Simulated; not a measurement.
**AlMgH₂ (quartet): one geometry, many settings at scale of all distances = 0.867**

What do other methods and options give for AlMgH₂ (quartet) at this geometry, and how long do they take?

Method: the settings change from run to run; program: unnamed code, Gaussian basis.

16 further runs of the same task are left out: 15 that didn't finish, 1 set aside as unsound or not needed. Runs told in other sessions of the task aren't counted.

**1. The system**

The geometry derives from a PBE0/def2-TZVP stationary point (not a proven minimum). All distances are scaled together.

4 atoms, charge 0, spin multiplicity 4.

Atoms are counted from 1 here; the program's logs count them from 0.

Bond lengths: Al1–Mg2 2.335 Å, Al1–H3 1.374 Å, Al1–H4 1.461 Å, Mg2–H4 1.640 Å. Angles: Mg2–Al1–H3 164.8°, Mg2–Al1–H4 44.1°, H3–Al1–H4 120.6°, Al1–Mg2–H4 38.3°, Al1–H4–Mg2 97.5°.

**2. BCCD(T) on ROHF/6-31G***

Contents of in.yaml:

```yaml
crystal:
  periodic: [false, false, false]
  atoms:
    - {symbol: Al, position_ang: [0.000000, 0.048716, 1.058553]}
    - {symbol: Mg, position_ang: [0.000000, -0.001226, -1.275659]}
    - {symbol: H, position_ang: [0.000000, -0.283701, 2.392116]}
    - {symbol: H, position_ang: [0.000000, -0.990806, 0.032136]}
basis:
  gaussian: {orbitals: "6-31G*"}
magnetization: {spin_polarized: false, initial_magnetization: 3}
correlation: {method: bccd_t, electrons: outside_noble_gas}
accuracy: high
output: {forces: true}
```

On the command line:

```console
dft run in.yaml --threads 1 --pin off --events-out ev --progress --plain --max-ram 2393MiB
```

Log:

```text
Functional definition: HF
  name "HF"
  cite "Fock, Z. Phys. 61, 126 (1930) doi:10.1007/BF01340294"
  parent pbe
  exchange = exact_x
  correlation = 0
764 factors; integrals over basis functions are off by at most 3.6e-9 eV
mean field evaluation 1: about -12040.4633 eV, gradient 9.4e0 eV
mean field evaluation 2: about -12040.5398 eV, gradient 9.5e0 eV
mean field evaluation 4: about -12041.9574 eV, gradient 7.8e-1 eV
mean field evaluation 8: about -12041.9693 eV, gradient 1.5e-1 eV
mean field evaluation 16: about -12041.9697 eV, gradient 2.8e-8 eV
mean field evaluation 32: about -12039.2594 eV, gradient 2.9e-1 eV
mean field evaluation 64: about -12038.5649 eV, gradient 1.4e-2 eV
mean field evaluation 96: about -12038.4211 eV, gradient 3.0e-1 eV
mean field -12041.96968915 eV, -442.5342237361 hartree, gradient 2.8e-8 eV, S^2 3.750000; 3 other end points of the search recorded, 0 dependent functions left out
determinant -12041.96968915 eV, -442.5342237361 hartree, with singles and doubles -12044.02546281 eV, -442.6097720245 hartree
determinant -12039.26267179 eV, -442.4347426829 hartree, with singles and doubles -12041.20691575 eV, -442.5061923308 hartree
determinant -12038.72233439 eV, -442.4148856498 hartree, with singles and doubles -12040.82038658 eV, -442.4919876456 hartree
determinant -12038.56495219 eV, -442.4091019606 hartree, with singles and doubles -12040.73216213 eV, -442.4887454567 hartree
10 core orbitals not correlated: weight in the atoms' cores, before any rotation towards them, 1.000 or more for the frozen orbitals, at most 0.000 for the correlated occupied ones
reference -12041.96968915 eV, -442.5342237361 hartree; 5, 2 occupied and 27, 30 virtual orbitals, 764 factors
second order -1.50907721 eV of doubles, -0.01359694 eV of singles
cycle   1  -2.05423226 eV  change    1.5e-3 eV  update   3.8e-3
cycle   2  -2.05264935 eV  change    1.6e-3 eV  update   9.2e-4
cycle   3  -2.05248904 eV  change    1.6e-4 eV  update   3.5e-4
cycle   4  -2.05256485 eV  change   -7.6e-5 eV  update   1.2e-4
cycle   5  -2.05258650 eV  change   -2.2e-5 eV  update   4.7e-5
cycle   6  -2.05258633 eV  change    1.7e-7 eV  update   1.8e-5
cycle   7  -2.05258780 eV  change   -1.5e-6 eV  update   7.3e-6
cycle   8  -2.05258870 eV  change   -9.0e-7 eV  update   2.4e-6
cycle   9  -2.05258825 eV  change    4.5e-7 eV  update   8.9e-7
cycle  10  -2.05258801 eV  change    2.4e-7 eV  update   3.7e-7
cycle  11  -2.05258794 eV  change    7.0e-8 eV  update   1.7e-7
cycle  12  -2.05258796 eV  change   -1.2e-8 eV  update   7.1e-8
cycle  13  -2.05258798 eV  change   -2.7e-8 eV  update   3.3e-8
cycle  14  -2.05258799 eV  change   -7.7e-9 eV  update   1.9e-8
cycle  15  -2.05258793 eV  change    5.9e-8 eV  update   5.5e-8
cycle  16  -2.05258791 eV  change    1.9e-8 eV  update   1.9e-8
cycle  17  -2.05258791 eV  change    3.2e-9 eV  update   6.1e-9
cycle  18  -2.05258791 eV  change    1.2e-9 eV  update   2.3e-9
cycle  19  -2.05258791 eV  change   4.4e-10 eV  update  8.1e-10
cycle  20  -2.05258791 eV  change   1.3e-10 eV  update  3.3e-10
perturbative correction -0.05352872 eV, -0.0019671442 hartree
the calculation of the forces begins
Total energy: -12044.07580578 eV, -442.6116220945 hartree
Atom 0 at     0.000000     0.048716     1.058553 Å, force    -0.000000     3.011773    -0.215991 eV/Å
Atom 1 at     0.000000    -0.001226    -1.275659 Å, force     0.000000     0.907501    -3.529731 eV/Å
Atom 2 at     0.000000    -0.283701     2.392116 Å, force     0.000000    -1.027013     4.523029 eV/Å
Atom 3 at     0.000000    -0.990806     0.032136 Å, force    -0.000000    -2.892260    -0.777307 eV/Å
Dipole moment:     0.000000     0.027663    -0.048370 e Å
```

Wall time 6.5 s (1 thread of AMD EPYC 7B13, shared host).

From the report: correlation -2.1061 eV; largest double amplitude 0.04.

**3. MP2 on ROHF/6-31++G****

in.yaml, as its differences from that of step 2:

```diff
@@ -8,6 +8,6 @@
 basis:
-  gaussian: {orbitals: "6-31G*"}
+  gaussian: {orbitals: "6-31++G**"}
 magnetization: {spin_polarized: false, initial_magnetization: 3}
-correlation: {method: bccd_t, electrons: outside_noble_gas}
-accuracy: high
+correlation: {method: mp2, electrons: valence}
+scf: {lower_state_search: off}
 output: {forces: true}
```

The command is unchanged.

Log:

```text
Functional definition: HF
  name "HF"
  cite "Fock, Z. Phys. 61, 126 (1930) doi:10.1007/BF01340294"
  parent pbe
  exchange = exact_x
  correlation = 0
these checks for a lower state are left out or cut short: starts, cluster_reference, orbital_swaps, neighbouring_geometries, increment
468 factors; integrals over basis functions are off by at most 1.0e-3 eV
mean field evaluation 1: about -12040.3764 eV, gradient 9.8e0 eV
mean field evaluation 2: about -12040.4412 eV, gradient 9.8e0 eV
mean field evaluation 4: about -12042.0687 eV, gradient 9.3e-1 eV
mean field evaluation 8: about -12042.0860 eV, gradient 2.0e-1 eV
mean field -12042.08674555 eV, -442.5385254792 hartree, gradient 2.6e-6 eV, S^2 3.750000; 0 other end points of the search recorded, 0 dependent functions left out
6 core orbitals not correlated, not the lowest: weight in the atoms' cores, before any rotation towards them, 1.000 or more for the frozen orbitals, at most 0.000 for the correlated occupied ones
reference -12042.08674555 eV, -442.5385254792 hartree; 9, 6 occupied and 43, 46 virtual orbitals, 468 factors
second order -2.11675968 eV of doubles, -0.01506793 eV of singles
the calculation of the forces begins
mean field evaluation 16: about -12041.9936 eV, gradient 2.4e-1 eV
Total energy: -12044.21857315 eV, -442.6168686987 hartree
Atom 0 at     0.000000     0.048716     1.058553 Å, force    -0.000000     2.728345    -0.073325 eV/Å
Atom 1 at     0.000000    -0.001226    -1.275659 Å, force     0.000000     0.812988    -3.399193 eV/Å
Atom 2 at     0.000000    -0.283701     2.392116 Å, force     0.000000    -0.940409     4.183039 eV/Å
Atom 3 at     0.000000    -0.990806     0.032136 Å, force     0.000000    -2.600924    -0.710522 eV/Å
Dipole moment:    -0.000000     0.048359    -0.081104 e Å
Checks for a lower state left out: starts, cluster_reference, orbital_swaps, neighbouring_geometries, increment
```

Run time: 1.2 s. Hardware: 1 thread of AMD EPYC 7B13, shared host.

**4. CCSDT on ROHF/6-31G**

in.yaml, as its differences from that of step 3:

```diff
@@ -8,5 +8,5 @@
 basis:
-  gaussian: {orbitals: "6-31++G**"}
+  gaussian: {orbitals: 6-31G}
 magnetization: {spin_polarized: false, initial_magnetization: 3}
-correlation: {method: mp2, electrons: valence}
+correlation: {method: ccsdt, electrons: outside_noble_gas}
 scf: {lower_state_search: off}
```

The command is unchanged.

Log:

```text
Functional definition: HF
  name "HF"
  cite "Fock, Z. Phys. 61, 126 (1930) doi:10.1007/BF01340294"
  parent pbe
  exchange = exact_x
  correlation = 0
these checks for a lower state are left out or cut short: starts, cluster_reference, orbital_swaps, neighbouring_geometries, increment
608 factors; integrals over basis functions are off by at most 1.1e-7 eV
mean field evaluation 1: about -12039.6951 eV, gradient 8.7e0 eV
mean field evaluation 2: about -12039.7259 eV, gradient 8.8e0 eV
mean field evaluation 4: about -12040.9562 eV, gradient 6.1e-1 eV
mean field evaluation 8: about -12040.9648 eV, gradient 6.4e-4 eV
mean field -12040.96482651 eV, -442.4972957152 hartree, gradient 5.0e-6 eV, S^2 3.750000; 0 other end points of the search recorded, 0 dependent functions left out
10 core orbitals not correlated: weight in the atoms' cores, before any rotation towards them, 1.000 or more for the frozen orbitals, at most 0.000 for the correlated occupied ones
reference -12040.96482651 eV, -442.4972957152 hartree; 5, 2 occupied and 15, 18 virtual orbitals, 608 factors
second order -1.00958579 eV of doubles, -0.01152291 eV of singles
cycle   1  -1.30043470 eV  change   -2.8e-1 eV  update   5.4e-2
cycle   2  -1.48008876 eV  change   -1.8e-1 eV  update   2.7e-2
cycle   3  -1.49215584 eV  change   -1.2e-2 eV  update   8.0e-3
cycle   4  -1.49299578 eV  change   -8.4e-4 eV  update   2.7e-3
cycle   5  -1.49286847 eV  change    1.3e-4 eV  update   1.2e-3
cycle   6  -1.49279550 eV  change    7.3e-5 eV  update   4.1e-4
cycle   7  -1.49292444 eV  change   -1.3e-4 eV  update   1.8e-4
cycle   8  -1.49298501 eV  change   -6.1e-5 eV  update   7.3e-5
cycle   9  -1.49297873 eV  change    6.3e-6 eV  update   3.5e-5
cycle  10  -1.49296528 eV  change    1.3e-5 eV  update   1.4e-5
cycle  11  -1.49296601 eV  change   -7.3e-7 eV  update   6.5e-6
cycle  12  -1.49296733 eV  change   -1.3e-6 eV  update   2.9e-6
cycle  13  -1.49296972 eV  change   -2.4e-6 eV  update   1.1e-6
cycle  14  -1.49296999 eV  change   -2.7e-7 eV  update   4.3e-7
the calculation of the forces begins
Total energy: -12042.45779651 eV, -442.5521613505 hartree
Atom 0 at     0.000000     0.048716     1.058553 Å, force    -0.000000     3.191098     0.505870 eV/Å
Atom 1 at     0.000000    -0.001226    -1.275659 Å, force     0.000000     0.830021    -4.248510 eV/Å
Atom 2 at     0.000000    -0.283701     2.392116 Å, force     0.000000    -1.082691     4.685512 eV/Å
Atom 3 at     0.000000    -0.990806     0.032136 Å, force    -0.000000    -2.938427    -0.942872 eV/Å
Dipole moment:    -0.000000     0.080363    -0.140364 e Å
Checks for a lower state left out: starts, cluster_reference, orbital_swaps, neighbouring_geometries, increment
```

Wall time 3.7 s (1 thread of AMD EPYC 7B13, shared host).

From the report: correlation -1.4930 eV; T1 0.019; largest double amplitude 0.05.

**5. CCSDT(Q) on UHF/STO-3G**

Contents of in.yaml:

```yaml
crystal:
  periodic: [false, false, false]
  atoms:
    - {symbol: Al, position_ang: [0.000000, 0.048716, 1.058553]}
    - {symbol: Mg, position_ang: [0.000000, -0.001226, -1.275659]}
    - {symbol: H, position_ang: [0.000000, -0.283701, 2.392116]}
    - {symbol: H, position_ang: [0.000000, -0.990806, 0.032136]}
basis:
  gaussian: {orbitals: STO-3G}
magnetization: {spin_polarized: true, initial_magnetization: 3}
correlation: {method: ccsdt_q, electrons: all, diis_vectors: 4}
scf: {omitted_lower_state_checks: [cluster_reference]}
```

The command is unchanged.

Log:

```text
Functional definition: HF
  name "HF"
  cite "Fock, Z. Phys. 61, 126 (1930) doi:10.1007/BF01340294"
  parent pbe
  exchange = exact_x
  correlation = 0
these checks for a lower state are left out or cut short: cluster_reference
331 factors; integrals over basis functions are off by at most 2.8e-7 eV
mean field evaluation 1: about -11889.4201 eV, gradient 9.7e0 eV
mean field evaluation 2: about -11889.4549 eV, gradient 9.8e0 eV
mean field evaluation 4: about -11891.1411 eV, gradient 1.7e0 eV
mean field evaluation 8: about -11891.2201 eV, gradient 1.0e-3 eV
mean field -11891.22006208 eV, -436.9942771232 hartree, gradient 3.2e-6 eV, S^2 3.753732; 0 other end points of the search recorded, 0 dependent functions left out
reference -11891.22006208 eV, -436.9942771232 hartree; 15, 12 occupied and 5, 8 virtual orbitals, 331 factors
second order -1.34997934 eV of doubles, -0.00000000 eV of singles
cycle   1  -1.54293373 eV  change   -1.9e-1 eV  update   5.0e-2
cycle   2  -1.73798642 eV  change   -2.0e-1 eV  update   2.5e-2
cycle   3  -1.75516596 eV  change   -1.7e-2 eV  update   1.1e-2
cycle   4  -1.75476938 eV  change    4.0e-4 eV  update   4.2e-3
cycle   5  -1.75604796 eV  change   -1.3e-3 eV  update   1.3e-3
cycle   6  -1.75572697 eV  change    3.2e-4 eV  update   5.6e-4
cycle   7  -1.75611467 eV  change   -3.9e-4 eV  update   2.6e-4
cycle   8  -1.75607286 eV  change    4.2e-5 eV  update   8.4e-5
cycle   9  -1.75612206 eV  change   -4.9e-5 eV  update   4.1e-5
cycle  10  -1.75613523 eV  change   -1.3e-5 eV  update   2.1e-5
cycle  11  -1.75613941 eV  change   -4.2e-6 eV  update   8.7e-6
cycle  12  -1.75614881 eV  change   -9.4e-6 eV  update   4.7e-6
cycle  13  -1.75615017 eV  change   -1.4e-6 eV  update   2.0e-6
perturbative correction -0.00056208 eV, -0.0000206559 hartree
Total energy: -11892.97677433 eV, -437.0588351074 hartree
Checks for a lower state left out: cluster_reference
```

Run time: 16 s. Hardware: 1 thread of AMD EPYC 7B13, shared host; peak memory 0.45 GiB.

From the report: ⟨S²⟩ of the determinant 3.754 (pure quartet: 3.75); correlation -1.7567 eV; T1 0.010; largest double amplitude 0.04.

**6. BCCD on UHF/6-31G**

in.yaml, as its differences from that of step 5:

```diff
@@ -8,5 +8,6 @@
 basis:
-  gaussian: {orbitals: STO-3G}
+  gaussian: {orbitals: 6-31G}
 magnetization: {spin_polarized: true, initial_magnetization: 3}
-correlation: {method: ccsdt_q, electrons: all, diis_vectors: 4}
-scf: {omitted_lower_state_checks: [cluster_reference]}
+correlation: {method: bccd, electrons: all}
+accuracy: high
+output: {forces: true}
```

Same command.

Log:

```text
Functional definition: HF
  name "HF"
  cite "Fock, Z. Phys. 61, 126 (1930) doi:10.1007/BF01340294"
  parent pbe
  exchange = exact_x
  correlation = 0
658 factors; integrals over basis functions are off by at most 3.7e-9 eV
mean field evaluation 1: about -12039.6833 eV, gradient 7.3e0 eV
mean field evaluation 2: about -12039.7179 eV, gradient 7.4e0 eV
mean field evaluation 4: about -12040.9427 eV, gradient 1.1e0 eV
mean field evaluation 8: about -12040.9847 eV, gradient 8.7e-4 eV
mean field evaluation 16: about -12040.8911 eV, gradient 1.1e0 eV
mean field evaluation 32: about -12038.3380 eV, gradient 4.8e-4 eV
mean field evaluation 64: about -12037.5333 eV, gradient 1.1e-1 eV
mean field -12040.98471545 eV, -442.4980266203 hartree, gradient 5.5e-8 eV, S^2 3.753415; 3 other end points of the search recorded, 0 dependent functions left out
determinant -12040.98471545 eV, -442.4980266203 hartree, with singles and doubles -12042.58705694 eV, -442.5569115838 hartree
determinant -12038.33799011 eV, -442.4007612578 hartree, with singles and doubles -12039.82824608 eV, -442.4555271549 hartree
determinant -12037.79515647 eV, -442.3808124898 hartree, with singles and doubles -12039.49037638 eV, -442.4431106722 hartree
determinant -12037.69115032 eV, -442.3769903340 hartree, with singles and doubles -12039.26228662 eV, -442.4347285282 hartree
reference -12040.98471545 eV, -442.4980266203 hartree; 15, 12 occupied and 15, 18 virtual orbitals, 658 factors
second order -1.17757169 eV of doubles, -0.00000000 eV of singles
cycle   1  -1.60137381 eV  change    9.7e-4 eV  update   3.3e-3
cycle   2  -1.60058117 eV  change    7.9e-4 eV  update   1.0e-3
cycle   3  -1.60043478 eV  change    1.5e-4 eV  update   4.7e-4
cycle   4  -1.60048813 eV  change   -5.3e-5 eV  update   1.7e-4
cycle   5  -1.60051315 eV  change   -2.5e-5 eV  update   5.9e-5
cycle   6  -1.60051896 eV  change   -5.8e-6 eV  update   1.9e-5
cycle   7  -1.60052255 eV  change   -3.6e-6 eV  update   7.4e-6
cycle   8  -1.60052239 eV  change    1.6e-7 eV  update   2.8e-6
cycle   9  -1.60052124 eV  change    1.2e-6 eV  update   1.1e-6
cycle  10  -1.60052081 eV  change    4.3e-7 eV  update   3.9e-7
cycle  11  -1.60052079 eV  change    2.3e-8 eV  update   1.3e-7
cycle  12  -1.60052084 eV  change   -4.9e-8 eV  update   4.5e-8
cycle  13  -1.60052085 eV  change   -6.4e-9 eV  update   2.0e-8
cycle  14  -1.60052081 eV  change    3.8e-8 eV  update   5.6e-8
cycle  15  -1.60052080 eV  change    8.5e-9 eV  update   2.2e-8
cycle  16  -1.60052080 eV  change   7.9e-10 eV  update   6.9e-9
cycle  17  -1.60052080 eV  change  -1.3e-10 eV  update   2.5e-9
the calculation of the forces begins
Total energy: -12042.58523625 eV, -442.5568446749 hartree
Atom 0 at     0.000000     0.048716     1.058553 Å, force    -0.000000     3.172630     0.493350 eV/Å
Atom 1 at     0.000000    -0.001226    -1.275659 Å, force     0.000000     0.832340    -4.232567 eV/Å
Atom 2 at     0.000000    -0.283701     2.392116 Å, force     0.000000    -1.074102     4.679175 eV/Å
Atom 3 at     0.000000    -0.990806     0.032136 Å, force     0.000000    -2.930868    -0.939958 eV/Å
Dipole moment:     0.000000     0.081624    -0.147625 e Å
```

Wall time 9.5 s (1 thread of AMD EPYC 7B13, shared host).

From the report: ⟨S²⟩ of the determinant 3.753 (pure quartet: 3.75); correlation -1.6005 eV; largest double amplitude 0.04.

**7. The runs in one table**

Where basis and cores are those of an earlier FCI/6-31G run (-12042.4582 eV), and the records show the same count of frozen orbitals and kind of state, the miss against it is given; a blank cell means that this couldn't be shown.

| level | correlated | functions | energy (eV) | from FCI (meV) | time |
| --- | --- | --- | --- | --- | --- |
| BCCD(T) on ROHF/6-31G* | outside noble gas | 42 | -12044.0758 |  | 6.5 s |
| MP2 on ROHF/6-31++G** | valence | 58 | -12044.2186 |  | 1.2 s |
| CCSDT on ROHF/6-31G | outside noble gas | 30 | -12042.4578 | 0.4 | 3.7 s |
| CCSDT(Q) on UHF/STO-3G | all | 20 | -11892.9768 |  | 16 s |
| BCCD on UHF/6-31G | all | 30 | -12042.5852 |  | 9.5 s |

**8. Outcome**

| quantity | value |
| --- | --- |
| runs | 5 |
| quickest | MP2 on ROHF/6-31++G**, 1.2 s |
| slowest | CCSDT(Q) on UHF/STO-3G, 16 s |

What this shows: Total energies in different bases, with other cores or another treatment of relativity can't be set against each other. CCSDT(Q) on UHF/STO-3G took 13 times as long as MP2 on ROHF/6-31++G**; the jobs differ in more than the method.
